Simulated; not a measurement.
We consider rock-salt CaTe, described by PBEsol (plane waves, PAW).

Run with plane-wave cutoff 520 eV, 10×10×10 k mesh, Fermi–Dirac smearing 0.01 eV, scalar-relativistic PAW data made under PBE.

Pressure at four volumes; x = ln(V/31.141 Å³). One pressure is withheld.

```
V (Å³/atom)        x  P (GPa)
-----------  -------  -------
29.272       -0.0619     2.85
31.141        0.0000     0.00
32.386        0.0392    -1.47
33.009        0.0583        ?
```

Problem. Pass a parabola P(x) through the three rows shown, estimate the bulk modulus and its pressure derivative near zero pressure, and predict the withheld pressure.

Solution. Slopes between the rows: (0.00 − (2.85))/(0.0000 − (-0.0619)) = -46.04 and (-1.47 − (0.00))/(0.0392 − (0.0000)) = -37.50 GPa. Their difference over the span 0.1011 is c = 8.54/0.1011 = 84.5 GPa, so P(x) = 2.85 + (-46.04)(x − (-0.0619)) + 84.5 (x − (-0.0619))(x − (0.0000)). At the middle row B = −dP/dx = −[-46.04 + 84.5 × 0.0619] = 40.8 GPa, and B′ = dB/dP = 2c/B = 4.1. At x = 0.0583 the parabola gives -2.09 GPa; the run gives -2.10 GPa. The Birch–Murnaghan fit to the energies at all volumes has B0 = 40.6 GPa and B′ = 4.1.

Measured, for comparison: bulk modulus 41.8 GPa (temperature not stated, no zero-point or thermal correction; as tabulated in Roshan et al. (2021), arXiv:2110.13857). Computed less measured: bulk modulus -2.9 % (against room or unstated temperature, where such soft solids are markedly softer).

Spin–orbit coupling is not included.

The program is a code for electronic structure.
